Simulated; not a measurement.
# AlHCl (quartet): PBE, r2SCAN, PBE0, B3LYP, wB97M-V, B2PLYP over vertical spin and charge gaps, 6-31G, part 2 of 3

Gaussian basis; 6-31G, all electrons in the functionals, frozen cores in the correlation of double hybrids and RPA. The steps go on from the part before.

## 14. PBE0, charge 0, sextet

Contents of in.yaml:

```yaml
crystal:
  periodic: [false, false, false]
  atoms:
    - {symbol: Al, position_ang: [0.000000, -0.050236, 1.239922]}
    - {symbol: Cl, position_ang: [0.000000, -0.006816, -0.956330]}
    - {symbol: H, position_ang: [0.000000, 1.584516, 0.446218]}
basis:
  gaussian: {orbitals: 6-31G}
magnetization: {spin_polarized: true, initial_magnetization: 5}
hamiltonian: {xc: {name: PBE0}}
output: {orbitals: {seedname: orbitals}}
```

On the command line:

```
dft run in.yaml --threads 1 --pin off --events-out ev --progress --plain --max-ram 4096MiB --backend cpu
```

The log of the run, cut to the lines that bear on the results:

```text
Functional definition: PBE0
  name "PBE0"
  cite "Adamo & Barone, J. Chem. Phys. 110, 6158 (1999) doi:10.1063/1.478522"
  cite "Perdew, Burke & Ernzerhof, Phys. Rev. Lett. 77, 3865 (1996) doi:10.1103/PhysRevLett.77.3865"
  parent pbe
[...]
310 factors; integrals over basis functions are off by at most 1.4e-4 eV
[...]
mean field -19115.60147916 eV, -702.4853973390 hartree, gradient 1.0e-5 eV, S^2 8.751763; 1 other end points of the search recorded, 0 dependent functions left out
reference -19115.60150526 eV, -702.4853982982 hartree; 18, 13 occupied and 10, 15 virtual orbitals, 310 factors
Total energy: -19115.60150526 eV, -702.4853982982 hartree
```

Run time: 1.3 s. Hardware: 1 thread of AMD EPYC 7R13, shared host.

From the report: ⟨S²⟩ of the determinant 8.752 (pure sextet: 8.75).

From charge 0, quartet: +7.284 eV.

## 15. PBE0, charge 1, triplet

Edit in.yaml of step 14 so:

```diff
@@ -8,4 +8,5 @@
   gaussian: {orbitals: 6-31G}
-magnetization: {spin_polarized: true, initial_magnetization: 5}
+total_charge: 1
+magnetization: {spin_polarized: true, initial_magnetization: 2}
 hamiltonian: {xc: {name: PBE0}}
-output: {orbitals: {seedname: orbitals}}
+output: {forces: true, orbitals: {seedname: orbitals}}
```

Same command.

The log of the run:

```text
Functional definition: PBE0
  name "PBE0"
  cite "Adamo & Barone, J. Chem. Phys. 110, 6158 (1999) doi:10.1063/1.478522"
  cite "Perdew, Burke & Ernzerhof, Phys. Rev. Lett. 77, 3865 (1996) doi:10.1103/PhysRevLett.77.3865"
  parent pbe
  parameter a = 0.25
  parameter kappa = 0.804
  parameter beta = 0.06672455060314922
  exchange = (1 - a)*pbe_x(kappa = kappa, mu = beta*pi^2/3) + a*exact_x
  correlation = pbe_c(beta = beta)
310 factors; integrals over basis functions are off by at most 1.4e-4 eV
mean field evaluation 1: about -19111.2448 eV, gradient 2.4e1 eV
mean field evaluation 2: about -19079.1432 eV, gradient 6.4e1 eV
mean field evaluation 4: about -19116.2248 eV, gradient 1.3e0 eV
mean field evaluation 8: about -19116.2754 eV, gradient 2.7e-2 eV
mean field evaluation 16: about -19116.2754 eV, gradient 1.5e-5 eV
mean field -19116.27541147 eV, -702.5101638945 hartree, gradient 1.5e-5 eV, S^2 2.006248; 0 other end points of the search recorded, 0 dependent functions left out
the calculation of the forces begins
reference -19116.27543834 eV, -702.5101648821 hartree; 16, 14 occupied and 12, 14 virtual orbitals, 310 factors
Total energy: -19116.27543834 eV, -702.5101648821 hartree
Atom 0 at     0.000000    -0.050236     1.239922 Å, force    -0.000000     0.060152     0.817311 eV/Å
Atom 1 at     0.000000    -0.006816    -0.956330 Å, force     0.000000    -0.409569    -1.230594 eV/Å
Atom 2 at     0.000000     1.584516     0.446218 Å, force     0.000000     0.349417     0.413283 eV/Å
Dipole moment:    -0.000000    -0.031328     1.165954 e Å
```

Wall time 0.97 s (1 thread of AMD EPYC 7R13, shared host).

From the report: ⟨S²⟩ of the determinant 2.006 (pure triplet: 2.00).

From charge 0, quartet: +6.610 eV.

## 16. PBE0, charge 1, quintet

Edit in.yaml of step 15 so:

```diff
@@ -9,3 +9,3 @@
 total_charge: 1
-magnetization: {spin_polarized: true, initial_magnetization: 2}
+magnetization: {spin_polarized: true, initial_magnetization: 4}
 hamiltonian: {xc: {name: PBE0}}
```

Same command.

The log of the run:

```text
Functional definition: PBE0
  name "PBE0"
  cite "Adamo & Barone, J. Chem. Phys. 110, 6158 (1999) doi:10.1063/1.478522"
  cite "Perdew, Burke & Ernzerhof, Phys. Rev. Lett. 77, 3865 (1996) doi:10.1103/PhysRevLett.77.3865"
  parent pbe
  parameter a = 0.25
  parameter kappa = 0.804
  parameter beta = 0.06672455060314922
  exchange = (1 - a)*pbe_x(kappa = kappa, mu = beta*pi^2/3) + a*exact_x
  correlation = pbe_c(beta = beta)
310 factors; integrals over basis functions are off by at most 1.4e-4 eV
mean field evaluation 1: about -19110.1000 eV, gradient 8.0e0 eV
mean field evaluation 2: about -19110.3732 eV, gradient 5.3e0 eV
mean field evaluation 4: about -19110.5899 eV, gradient 1.5e-1 eV
mean field evaluation 8: about -19110.6352 eV, gradient 8.3e-3 eV
mean field evaluation 16: about -19110.6352 eV, gradient 1.2e-5 eV
mean field -19110.63516251 eV, -702.3028885686 hartree, gradient 1.2e-5 eV, S^2 6.002130; 2 other end points of the search recorded, 0 dependent functions left out
the calculation of the forces begins
reference -19110.63519000 eV, -702.3028895788 hartree; 17, 13 occupied and 11, 15 virtual orbitals, 310 factors
Total energy: -19110.63519000 eV, -702.3028895788 hartree
Atom 0 at     0.000000    -0.050236     1.239922 Å, force    -0.000000    -0.993818     4.347628 eV/Å
Atom 1 at     0.000000    -0.006816    -0.956330 Å, force    -0.000000    -0.540354    -4.446821 eV/Å
Atom 2 at     0.000000     1.584516     0.446218 Å, force     0.000000     1.534172     0.099192 eV/Å
Dipole moment:     0.000000     0.158070     0.164057 e Å
```

It took 1.3 s on 1 thread of AMD EPYC 7R13, shared host.

From the report: ⟨S²⟩ of the determinant 6.002 (pure quintet: 6.00).

From charge 0, quartet: +12.251 eV.

## 17. B3LYP, charge 0, quartet

Contents of in.yaml:

```yaml
crystal:
  periodic: [false, false, false]
  atoms:
    - {symbol: Al, position_ang: [0.000000, -0.050236, 1.239922]}
    - {symbol: Cl, position_ang: [0.000000, -0.006816, -0.956330]}
    - {symbol: H, position_ang: [0.000000, 1.584516, 0.446218]}
basis:
  gaussian: {orbitals: 6-31G}
magnetization: {spin_polarized: true, initial_magnetization: 3}
hamiltonian: {xc: {name: B3LYP}}
```

The command is unchanged.

The log of the run, cut to the lines that bear on the results:

```text
Functional definition: B3LYP
  name "B3LYP"
  cite "Stephens, Devlin, Chabalowski & Frisch, J. Phys. Chem. 98, 11623 (1994) doi:10.1021/j100096a001"
  cite "Becke, Phys. Rev. A 38, 3098 (1988) doi:10.1103/PhysRevA.38.3098"
  cite "Lee, Yang & Parr, Phys. Rev. B 37, 785 (1988) doi:10.1103/PhysRevB.37.785"
  cite "Vosko, Wilk & Nusair, Can. J. Phys. 58, 1200 (1980) doi:10.1139/p80-159"
[...]
310 factors; integrals over basis functions are off by at most 1.4e-4 eV
[...]
mean field -19130.95702912 eV, -703.0497033917 hartree, gradient 1.4e-5 eV, S^2 3.753334; 1 other end points of the search recorded, 0 dependent functions left out
reference -19130.95721734 eV, -703.0497103088 hartree; 17, 14 occupied and 11, 14 virtual orbitals, 310 factors
Total energy: -19130.95721734 eV, -703.0497103088 hartree
```

It took 0.91 s on 1 thread of AMD EPYC 7R13, shared host.

From the report: ⟨S²⟩ of the determinant 3.753 (pure quartet: 3.75).

## 18. B3LYP, charge 0, doublet

Edit in.yaml of step 17 so:

```diff
@@ -8,3 +8,3 @@
   gaussian: {orbitals: 6-31G}
-magnetization: {spin_polarized: true, initial_magnetization: 3}
+magnetization: {spin_polarized: true, initial_magnetization: 1}
 hamiltonian: {xc: {name: B3LYP}}
```

The command is unchanged.

The log of the run, cut to the lines that bear on the results:

```text
Functional definition: B3LYP
  name "B3LYP"
  cite "Stephens, Devlin, Chabalowski & Frisch, J. Phys. Chem. 98, 11623 (1994) doi:10.1021/j100096a001"
  cite "Becke, Phys. Rev. A 38, 3098 (1988) doi:10.1103/PhysRevA.38.3098"
  cite "Lee, Yang & Parr, Phys. Rev. B 37, 785 (1988) doi:10.1103/PhysRevB.37.785"
  cite "Vosko, Wilk & Nusair, Can. J. Phys. 58, 1200 (1980) doi:10.1139/p80-159"
[...]
310 factors; integrals over basis functions are off by at most 1.4e-4 eV
[...]
mean field -19134.21567626 eV, -703.1694564653 hartree, gradient 4.6e-5 eV, S^2 0.765298; 0 other end points of the search recorded, 0 dependent functions left out
reference -19134.21587164 eV, -703.1694636456 hartree; 16, 15 occupied and 12, 13 virtual orbitals, 310 factors
Total energy: -19134.21587164 eV, -703.1694636456 hartree
```

Run time: 0.79 s. Hardware: 1 thread of AMD EPYC 7R13, shared host.

From the report: ⟨S²⟩ of the determinant 0.765 (pure doublet: 0.75).

From charge 0, quartet: -3.259 eV.

## 19. B3LYP, charge 0, sextet

Edit in.yaml of step 18 so:

```diff
@@ -8,3 +8,3 @@
   gaussian: {orbitals: 6-31G}
-magnetization: {spin_polarized: true, initial_magnetization: 1}
+magnetization: {spin_polarized: true, initial_magnetization: 5}
 hamiltonian: {xc: {name: B3LYP}}
```

Same command.

The log of the run, cut to the lines that bear on the results:

```text
Functional definition: B3LYP
  name "B3LYP"
  cite "Stephens, Devlin, Chabalowski & Frisch, J. Phys. Chem. 98, 11623 (1994) doi:10.1021/j100096a001"
  cite "Becke, Phys. Rev. A 38, 3098 (1988) doi:10.1103/PhysRevA.38.3098"
  cite "Lee, Yang & Parr, Phys. Rev. B 37, 785 (1988) doi:10.1103/PhysRevB.37.785"
  cite "Vosko, Wilk & Nusair, Can. J. Phys. 58, 1200 (1980) doi:10.1139/p80-159"
[...]
310 factors; integrals over basis functions are off by at most 1.4e-4 eV
[...]
mean field -19123.45180034 eV, -702.7738913212 hartree, gradient 1.6e-5 eV, S^2 8.751990; 1 other end points of the search recorded, 0 dependent functions left out
reference -19123.45198707 eV, -702.7738981836 hartree; 18, 13 occupied and 10, 15 virtual orbitals, 310 factors
Total energy: -19123.45198707 eV, -702.7738981836 hartree
```

Run time: 1.2 s. Hardware: 1 thread of AMD EPYC 7R13, shared host.

From the report: ⟨S²⟩ of the determinant 8.752 (pure sextet: 8.75).

From charge 0, quartet: +7.505 eV.

## 20. B3LYP, charge 1, triplet

Edit in.yaml of step 19 so:

```diff
@@ -8,3 +8,4 @@
   gaussian: {orbitals: 6-31G}
-magnetization: {spin_polarized: true, initial_magnetization: 5}
+total_charge: 1
+magnetization: {spin_polarized: true, initial_magnetization: 2}
 hamiltonian: {xc: {name: B3LYP}}
```

Same command.

The log of the run, cut to the lines that bear on the results:

```text
Functional definition: B3LYP
  name "B3LYP"
  cite "Stephens, Devlin, Chabalowski & Frisch, J. Phys. Chem. 98, 11623 (1994) doi:10.1021/j100096a001"
  cite "Becke, Phys. Rev. A 38, 3098 (1988) doi:10.1103/PhysRevA.38.3098"
  cite "Lee, Yang & Parr, Phys. Rev. B 37, 785 (1988) doi:10.1103/PhysRevB.37.785"
  cite "Vosko, Wilk & Nusair, Can. J. Phys. 58, 1200 (1980) doi:10.1139/p80-159"
[...]
310 factors; integrals over basis functions are off by at most 1.4e-4 eV
[...]
mean field -19124.51704568 eV, -702.8130383655 hartree, gradient 6.6e-6 eV, S^2 2.005691; 0 other end points of the search recorded, 0 dependent functions left out
reference -19124.51724315 eV, -702.8130456222 hartree; 16, 14 occupied and 12, 14 virtual orbitals, 310 factors
Total energy: -19124.51724315 eV, -702.8130456222 hartree
```

Wall time 0.79 s (1 thread of AMD EPYC 7R13, shared host).

From the report: ⟨S²⟩ of the determinant 2.006 (pure triplet: 2.00).

From charge 0, quartet: +6.440 eV.

## 21. B3LYP, charge 1, quintet

Edit in.yaml of step 20 so:

```diff
@@ -9,3 +9,3 @@
 total_charge: 1
-magnetization: {spin_polarized: true, initial_magnetization: 2}
+magnetization: {spin_polarized: true, initial_magnetization: 4}
 hamiltonian: {xc: {name: B3LYP}}
```

Launched as before.

The log of the run, cut to the lines that bear on the results:

```text
Functional definition: B3LYP
  name "B3LYP"
  cite "Stephens, Devlin, Chabalowski & Frisch, J. Phys. Chem. 98, 11623 (1994) doi:10.1021/j100096a001"
  cite "Becke, Phys. Rev. A 38, 3098 (1988) doi:10.1103/PhysRevA.38.3098"
  cite "Lee, Yang & Parr, Phys. Rev. B 37, 785 (1988) doi:10.1103/PhysRevB.37.785"
  cite "Vosko, Wilk & Nusair, Can. J. Phys. 58, 1200 (1980) doi:10.1139/p80-159"
[...]
310 factors; integrals over basis functions are off by at most 1.4e-4 eV
[...]
mean field -19118.64847020 eV, -702.5973721943 hartree, gradient 1.9e-5 eV, S^2 6.002323; 2 other end points of the search recorded, 0 dependent functions left out
reference -19118.64866183 eV, -702.5973792366 hartree; 17, 13 occupied and 11, 15 virtual orbitals, 310 factors
Total energy: -19118.64866183 eV, -702.5973792366 hartree
```

Wall time 1.1 s (1 thread of AMD EPYC 7R13, shared host).

From the report: ⟨S²⟩ of the determinant 6.002 (pure quintet: 6.00).

From charge 0, quartet: +12.309 eV.

## 22. wB97M-V, charge 0, quartet

Edit in.yaml of step 21 so:

```diff
@@ -8,4 +8,4 @@
   gaussian: {orbitals: 6-31G}
-total_charge: 1
-magnetization: {spin_polarized: true, initial_magnetization: 4}
-hamiltonian: {xc: {name: B3LYP}}
+magnetization: {spin_polarized: true, initial_magnetization: 3}
+hamiltonian: {xc: {name: wB97M-V}}
+output: {orbitals: {seedname: orbitals}}
```

Same command.

The log of the run, cut to the lines that bear on the results:

```text
Functional definition: wB97M-V
  name "wB97M-V"
  cite "Mardirossian & Head-Gordon, J. Chem. Phys. 144, 214110 (2016) doi:10.1063/1.4952647"
  cite "Becke, J. Chem. Phys. 107, 8554 (1997) doi:10.1063/1.475007"
  cite "Vydrov & Van Voorhis, J. Chem. Phys. 133, 244103 (2010) doi:10.1063/1.3521275"
  # Of w^i u^j: cxij and so on, Table III.
[...]
  gx(w, u) = 1 - cx + cx01*u + cx10*w
[...]
310 factors; integrals over basis functions are off by at most 1.4e-4 eV
125 factors; integrals over basis functions are off by at most 7.7e-6 eV
[...]
mean field -19128.54934169 eV, -702.9612225108 hartree, gradient 2.1e-5 eV, S^2 3.753295; 1 other end points of the search recorded, 0 dependent functions left out
reference -19128.54937584 eV, -702.9612237658 hartree; 17, 14 occupied and 11, 14 virtual orbitals, 310 factors
Total energy: -19128.54937584 eV, -702.9612237658 hartree
```

Wall time 3.6 s (1 thread of AMD EPYC 7R13, shared host).

From the report: ⟨S²⟩ of the determinant 3.753 (pure quartet: 3.75).

## 23. wB97M-V, charge 0, doublet

Edit in.yaml of step 22 so:

```diff
@@ -8,3 +8,3 @@
   gaussian: {orbitals: 6-31G}
-magnetization: {spin_polarized: true, initial_magnetization: 3}
+magnetization: {spin_polarized: true, initial_magnetization: 1}
 hamiltonian: {xc: {name: wB97M-V}}
```

Launched as before.

The log of the run, cut to the lines that bear on the results:

```text
Functional definition: wB97M-V
  name "wB97M-V"
  cite "Mardirossian & Head-Gordon, J. Chem. Phys. 144, 214110 (2016) doi:10.1063/1.4952647"
  cite "Becke, J. Chem. Phys. 107, 8554 (1997) doi:10.1063/1.475007"
  cite "Vydrov & Van Voorhis, J. Chem. Phys. 133, 244103 (2010) doi:10.1063/1.3521275"
  # Of w^i u^j: cxij and so on, Table III.
[...]
  gx(w, u) = 1 - cx + cx01*u + cx10*w
[...]
310 factors; integrals over basis functions are off by at most 1.4e-4 eV
125 factors; integrals over basis functions are off by at most 7.7e-6 eV
[...]
mean field -19131.99894929 eV, -703.0879932517 hartree, gradient 5.7e-5 eV, S^2 0.762485; 0 other end points of the search recorded, 0 dependent functions left out
reference -19131.99898570 eV, -703.0879945897 hartree; 16, 15 occupied and 12, 13 virtual orbitals, 310 factors
Total energy: -19131.99898570 eV, -703.0879945897 hartree
```

Wall time 3.8 s (1 thread of AMD EPYC 7R13, shared host).

From the report: ⟨S²⟩ of the determinant 0.762 (pure doublet: 0.75).

From charge 0, quartet: -3.450 eV.

## 24. wB97M-V, charge 0, sextet

Edit in.yaml of step 23 so:

```diff
@@ -8,3 +8,3 @@
   gaussian: {orbitals: 6-31G}
-magnetization: {spin_polarized: true, initial_magnetization: 1}
+magnetization: {spin_polarized: true, initial_magnetization: 5}
 hamiltonian: {xc: {name: wB97M-V}}
```

The command is unchanged.

The log of the run, cut to the lines that bear on the results:

```text
Functional definition: wB97M-V
  name "wB97M-V"
  cite "Mardirossian & Head-Gordon, J. Chem. Phys. 144, 214110 (2016) doi:10.1063/1.4952647"
  cite "Becke, J. Chem. Phys. 107, 8554 (1997) doi:10.1063/1.475007"
  cite "Vydrov & Van Voorhis, J. Chem. Phys. 133, 244103 (2010) doi:10.1063/1.3521275"
  # Of w^i u^j: cxij and so on, Table III.
[...]
  gx(w, u) = 1 - cx + cx01*u + cx10*w
[...]
310 factors; integrals over basis functions are off by at most 1.4e-4 eV
125 factors; integrals over basis functions are off by at most 7.7e-6 eV
[...]
mean field -19120.98969983 eV, -702.6834107966 hartree, gradient 1.4e-5 eV, S^2 8.751645; 1 other end points of the search recorded, 0 dependent functions left out
reference -19120.98974335 eV, -702.6834123957 hartree; 18, 13 occupied and 10, 15 virtual orbitals, 310 factors
Total energy: -19120.98974335 eV, -702.6834123957 hartree
```

It took 9 s on 1 thread of AMD EPYC 7R13, shared host.

From the report: ⟨S²⟩ of the determinant 8.752 (pure sextet: 8.75).

From charge 0, quartet: +7.560 eV.

(Part 2 of 3 ends here.)
